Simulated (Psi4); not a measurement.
# C5H6 (cyclopentadiene) at revPBE/6-31G(d) (spherical functions)

Aim: the energy change on altering one bond length of C5H6 (cyclopentadiene) at revPBE/6-31G* (spherical functions), from 2 runs. 

The results are computed with Psi4 1.11.

1 further run of the same task is left out (set aside as unsound or not needed).

**What was measured.**

NIST CCCBDB quotes, for the gas: dipole moment 0.42 D.

How close the calculation comes is told below.

### 1 The molecule

C5H6 has 11 atoms, charge 0, and is taken as a singlet. SMILES: `C1=CCC=C1`. The shape is that of a PBE0-D4/def2-TZVP optimisation.

Bond lengths: C1–C2 1.342 Å, C2–C3 1.493 Å, C3–C4 1.493 Å, C1–C5 1.460 Å, C4–C5 1.342 Å, C1–H6 1.082 Å, C2–H7 1.081 Å, C3–H8 1.098 Å, C3–H9 1.098 Å, C4–H10 1.081 Å, C5–H11 1.082 Å. Some angles: C1–C2–C3 109.1°, C2–C1–C5 109.2°, C2–C3–C4 103.4°, C3–C4–C5 109.1°, C1–C5–C4 109.2°, C1–C2–H7 126.8°, C3–C2–H7 124.1°, C2–C1–H6 126.1°, C5–C1–H6 124.7°, C2–C3–H8 112.0°.

### 2 The energy at revPBE/6-31G(d) (spherical functions)

The input, job.inp:

```
memory 1600 MB

molecule {
  0 1
  C     -2.25047484     0.82316470    -0.47847865
  C     -1.37572062     0.02910178     1.76576009
  C      1.31524938    -0.76496114     1.47738788
  C      1.84418373    -0.30613563    -1.25477815
  C     -0.24453056     0.61491688    -2.35988998
  H     -4.13755535     1.51310371    -0.86152614
  H     -2.40996773    -0.04459754     3.52641792
  H      1.59776344    -2.75314199     1.99933024
  H      2.58155486     0.32711159     2.70608781
  H      3.64263608    -0.67501017    -2.15164217
  H     -0.43955030     1.12911136    -4.33011844
  units au
  symmetry c1
  no_reorient
  no_com
}

set {
  basis 6-31G*
  puream true
  e_convergence 1e-09
  d_convergence 1e-08
  scf_type pk
  dft_radial_points 99
  dft_spherical_points 590
}

E, wfn = energy("revpbe", return_wfn=True)
oeprop(wfn, "MAYER_INDICES", "QUADRUPOLE", "LOWDIN_CHARGES")
print_variables()
```

Launch:

```bash
$ psi4 -i job.inp -o job.out -n 1
```

job.out:

```text
[...]
  Running in c1 symmetry.
[...]
  Nuclear repulsion =  157.413912428187160
[...]
  Multiplicity = 1
[...]
  Nalpha       = 18
  Nbeta        = 18
[...]
    Number of basis functions: 82
[...]
   @RKS iter   1:  -193.61908348489283    9.18464e-02   1.03160e-02 ADIIS/DIIS
[...]
   @RKS iter  12:  -194.04066644135528   -4.06430e-12   2.22359e-09 DIIS
[...]
    Orbital Energies [Eh]
    ---------------------
    Doubly Occupied:
       1A     -9.900459     2A     -9.889999     3A     -9.889896
       4A     -9.888971     5A     -9.888958     6A     -0.775204
       7A     -0.630532     8A     -0.627944     9A     -0.487048
      10A     -0.467373    11A     -0.455512    12A     -0.384264
      13A     -0.340250    14A     -0.319653    15A     -0.307886
      16A     -0.306920    17A     -0.257525    18A     -0.180198
[...]
  @RKS Final Energy:  -194.04066644135528
   => Energetics <=
    Nuclear Repulsion Energy =            157.4139124281871602
    One-Electron Energy =                -571.7162858857450374
    Two-Electron Energy =                 249.6067235829031006
    DFT Exchange-Correlation Energy =     -29.3450165667004690
    Empirical Dispersion Energy =           0.0000000000000000
    VV10 Nonlocal Energy =                  0.0000000000000000
    Total Energy =                       -194.0406664413552846
[...]
 Multipole Moments:
 ------------------------------------------------------------------------------------
     Multipole            Electronic (a.u.)      Nuclear  (a.u.)        Total (a.u.)
 ------------------------------------------------------------------------------------
 L = 1.  Multiply by 2.5417464519 to convert [e a0] to [Debye]
 Dipole X            :          3.5567356           -3.4328765            0.1238592
 Dipole Y            :         -1.9450793            1.8730965           -0.0719828
 Dipole Z            :          4.3514933           -4.2114436            0.1400497
 Magnitude           :                                                    0.2003410
 L = 2.  Multiply by 1.3450342976 to convert [e a0^2] to [Debye ang]
 Quadrupole XX       :       -139.3127101          118.4941882          -20.8185219
 Quadrupole XY       :         33.3527790          -34.3441925           -0.9914135
[...]
```

It took 22 s on 1 thread of Intel Xeon Platinum 8488C (Sapphire Rapids), shared host; peak memory 0.98 GiB.

### 3 The distorted shape at the same level

The input, c5h6.json:

```json
{
  "schema_name": "qcschema_input",
  "schema_version": 1,
  "molecule": {
    "schema_name": "qcschema_molecule",
    "schema_version": 2,
    "symbols": ["C", "C", "C", "C", "C", "H", "H", "H", "H", "H", "H"],
    "geometry": [-2.22122566, 0.74604498, -0.18298218, -1.34647144, -0.04801794, 2.06125656, 1.34449856, -0.84208086, 1.77288436, 1.87343291, -0.38325536, -0.95928167, -0.21528138, 0.53779716, -2.06439351, -4.10830617, 1.43598398, -0.56602967, -2.38071855, -0.12171726, 3.8219144, 1.62701262, -2.83026171, 2.29482671, 2.61080404, 0.24999187, 3.00158428, 3.67188526, -0.75212989, -1.85614569, -0.4395503, 1.12911136, -4.33011844],
    "molecular_charge": 0,
    "molecular_multiplicity": 1,
    "fix_symmetry": "c1",
    "fix_com": true,
    "fix_orientation": true
  },
  "driver": "energy",
  "model": {
    "method": "revpbe",
    "basis": "6-31G*"
  },
  "keywords": {
    "reference": "rks",
    "puream": true,
    "e_convergence": 1e-09,
    "d_convergence": 1e-08,
    "scf_type": "pk",
    "dft_radial_points": 99,
    "dft_spherical_points": 590,
    "scf_properties": ["LOWDIN_CHARGES", "DIPOLE", "MULLIKEN_CHARGES"]
  }
}
```

Launch:

```bash
$ psi4 --qcschema c5h6.json -n 1 --memory 1600MB
```

stdout:

```text
[...]
  Running in c1 symmetry.
[...]
  Nuclear repulsion =  156.745752967155312
[...]
  Multiplicity = 1
[...]
  Nalpha       = 18
  Nbeta        = 18
[...]
    Number of basis functions: 82
[...]
   @RKS iter   1:  -193.59594908727865    7.28957e-02   1.04453e-02 ADIIS/DIIS
[...]
   @RKS iter  13:  -194.03016158980213   -6.82121e-13   1.47056e-09 DIIS
[...]
    Orbital Energies [Eh]
    ---------------------
    Doubly Occupied:
       1A     -9.905947     2A     -9.902421     3A     -9.892236
       4A     -9.890748     5A     -9.890738     6A     -0.776817
       7A     -0.631014     8A     -0.626156     9A     -0.486753
      10A     -0.463685    11A     -0.446249    12A     -0.385752
      13A     -0.337371    14A     -0.321164    15A     -0.309145
      16A     -0.300958    17A     -0.258784    18A     -0.181401
[...]
  @RKS Final Energy:  -194.03016158980213
   => Energetics <=
    Nuclear Repulsion Energy =            156.7457529671553118
    One-Electron Energy =                -570.3777326401409482
    Two-Electron Energy =                 248.8942901934829024
    DFT Exchange-Correlation Energy =     -29.2924721102994283
    Empirical Dispersion Energy =           0.0000000000000000
    VV10 Nonlocal Energy =                  0.0000000000000000
    Total Energy =                       -194.0301615898021339
[...]
 Multipole Moments:
 ------------------------------------------------------------------------------------
     Multipole            Electronic (a.u.)      Nuclear  (a.u.)        Total (a.u.)
 ------------------------------------------------------------------------------------
 L = 1.  Multiply by 2.5417464519 to convert [e a0] to [Debye]
 Dipole X            :          2.5361069           -2.4091552            0.1269518
 Dipole Y            :          0.7411746           -0.8260938           -0.0849192
 Dipole Z            :         -5.9388761            6.1309330            0.1920569
 Magnitude           :                                                    0.2453851
[...]
  Mulliken Charges: (a.u.)
   Center  Symbol    Alpha    Beta     Spin     Total
       1     C     3.05983  3.05983  0.00000 -0.11966
       2     C     3.06924  3.06924  0.00000 -0.13848
       3     C     3.19022  3.19022  0.00000 -0.38044
       4     C     3.07102  3.07102  0.00000 -0.14205
       5     C     3.05343  3.05343  0.00000 -0.10687
       6     H     0.43455  0.43455  0.00000  0.13091
       7     H     0.43231  0.43231  0.00000  0.13539
       8     H     0.40701  0.40701  0.00000  0.18599
       9     H     0.40703  0.40703  0.00000  0.18594
      10     H     0.43215  0.43215  0.00000  0.13570
      11     H     0.44321  0.44321  0.00000  0.11357
[...]
```

The result, in JSON:

```text
{
 "driver": "energy",
 "model": {
  "method": "revpbe",
  "basis": "6-31G*"
 },
 "success": true,
 "return_result": -194.03016158980213,
 "properties": {
  "calcinfo_nbasis": 82,
  "calcinfo_nmo": 82,
  "calcinfo_nalpha": 18,
  "calcinfo_nbeta": 18,
  "calcinfo_natom": 11,
  "nuclear_repulsion_energy": 156.7457529671553,
  "return_energy": -194.03016158980213,
  "scf_one_electron_energy": -570.377732640141,
  "scf_two_electron_energy": 248.8942901934829,
  "scf_xc_energy": -29.29247211029943,
  "scf_dipole_moment": [0.12695178829310905, -0.08491915851875764, 0.19205688323521386],
  "scf_total_energy": -194.03016158980213,
  "scf_iterations": 13
 }
}
```

Run time: 23 s. Hardware: 1 thread of Intel Xeon Platinum 8488C (Sapphire Rapids), shared host; peak memory 0.98 GiB.

### 4 What came out

At revPBE/6-31G* (spherical functions):

| quantity | value |
| --- | --- |
| first shape: total energy | -194.04067 Eh |
| first shape: dipole moment | 0.51 D |
| first shape: HOMO energy | -4.90 eV |
| first shape: LUMO energy | -0.95 eV |
| first shape: HOMO–LUMO gap | 3.95 eV |
| distorted shape: total energy | -194.03016 Eh |
| distorted shape: dipole moment | 0.62 D |
| distorted shape: HOMO energy | -4.94 eV |
| distorted shape: LUMO energy | -0.98 eV |
| distorted shape: HOMO–LUMO gap | 3.96 eV |
| energy change with the C5–H11 bond stretched from 1.082 to 1.245 Å | 0.286 eV |

With the C5–H11 bond stretched from 1.082 to 1.245 Å the energy rises by 0.29 eV (27.6 kJ/mol). The first shape isn't relaxed at this level, so the change isn't measured from a minimum. Experiment gives 0.42 D for the dipole moment (NIST CCCBDB), so the computed value is 0.09 D (21 %) too high.
